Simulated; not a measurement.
# BH₄ (doublet): trial inputs and their diagnosis at distance H1–H2 along a hydrogen transfer = 0.817 Å

2 inputs are run for BH₄ (doublet) as typed; the log has to tell whether the result can be used and what must change.

The runs use an electronic-structure code, Gaussian basis; the settings change from run to run.

## 1. The geometry

The geometry derives from fragments relaxed apart (PBE0/def2-TZVP) and kept rigid, so it is no stationary point. A hydrogen atom is moved between rigid fragments.

5 atoms, charge 0, spin multiplicity 2.

Atoms are counted from 1 here; the program's logs count them from 0.

Bond lengths: H1–H2 0.817 Å, B3–H4 1.191 Å, B3–H5 1.191 Å. Angles: H4–B3–H5 129.4°.

## 2. Attempt 1

in.yaml

```yaml
crystal:
  periodic: [false, false, false]
  atoms:
    - {symbol: H, position_ang: [-2.216811, 0.000000, 0.000000]}
    - {symbol: H, position_ang: [-1.399811, 0.000000, 0.000000]}
    - {symbol: B, position_ang: [0.204189, 0.000000, 0.000000]}
    - {symbol: H, position_ang: [0.713262, 0.000000, 1.077008]}
    - {symbol: H, position_ang: [0.713262, 0.000000, -1.077008]}
basis:
  gaussian: {orbitals: "6-31++G**"}
magnetization: {spin_polarized: false, initial_magnetization: 1}
hamiltonian: {xc: {name: r2SCAN}}
correlation: {method: fic_mrcisd_q, electrons: outside_noble_gas}
output: {forces: true}
```

Run with:

```bash
$ dft run in.yaml --threads 1 --pin off --events-out ev --progress --plain --max-ram 2393MiB
```

The log of the run:

```text
Error: this correlation method needs an active space: name one as the reference
```

Run time: 0.03 s. Hardware: 1 thread of Arm Neoverse V2, shared host.

**Diagnosis.** The run was refused. This method needs an active space and has none. To mend it, add an active_space block.

## 3. Attempt 2

in.yaml

```yaml
crystal:
  periodic: [false, false, false]
  atoms:
    - {symbol: H, position_ang: [-2.216811, 0.000000, 0.000000]}
    - {symbol: H, position_ang: [-1.399811, 0.000000, 0.000000]}
    - {symbol: B, position_ang: [0.204189, 0.000000, 0.000000]}
    - {symbol: H, position_ang: [0.713262, 0.000000, 1.077008]}
    - {symbol: H, position_ang: [0.713262, 0.000000, -1.077008]}
basis:
  gaussian: {orbitals: 6-31G}
magnetization: {spin_polarized: false, initial_magnetization: 1}
correlation: {active_space: {ras: {orbitals: [3, 1, 12], electrons: 8, max_holes: 2, max_particles: 2}, fixed_orbitals: true}}
accuracy: high
output: {forces: true}
```

Same command.

The log of the run:

```text
Functional definition: HF
  name "HF"
  cite "Fock, Z. Phys. 61, 126 (1930) doi:10.1007/BF01340294"
  parent pbe
  exchange = exact_x
  correlation = 0
406 factors; integrals over basis functions are off by at most 3.3e-9 eV
mean field evaluation 1: about -729.5281 eV, gradient 9.0e0 eV
mean field evaluation 2: about -729.5242 eV, gradient 9.0e0 eV
mean field evaluation 4: about -730.1412 eV, gradient 6.8e-1 eV
mean field evaluation 8: about -730.1481 eV, gradient 1.5e-2 eV
mean field evaluation 16: about -729.4591 eV, gradient 1.6e-2 eV
mean field evaluation 32: about -730.0833 eV, gradient 1.1e0 eV
mean field -730.14812804 eV, -26.8324487934 hartree, gradient 4.3e-8 eV, S^2 0.750000; 6 other end points of the search recorded, 0 dependent functions left out
reference -730.14812804 eV, -26.8324487934 hartree; 5, 4 occupied and 12, 13 virtual orbitals, 406 factors
Error: 8 electrons in 16 orbitals form no window around the highest filled level of the reference
```

Wall time 0.12 s (1 thread of Arm Neoverse V2, shared host).

What is wrong: The run stopped with an error. The electron count of the restricted space is wrong. Fix: count the correlated electrons again.

## 4. Summary

```tsv
attempt	level	ended	cause	time
1	'fic_mrcisd_q'/6-31++G**	refused	this method needs an active space and has none	0.03 s
2	CISD/6-31G	stopped by an error	the electron count of the restricted space is wrong	0.12 s
```

1 refused, 1 stopped by an error.
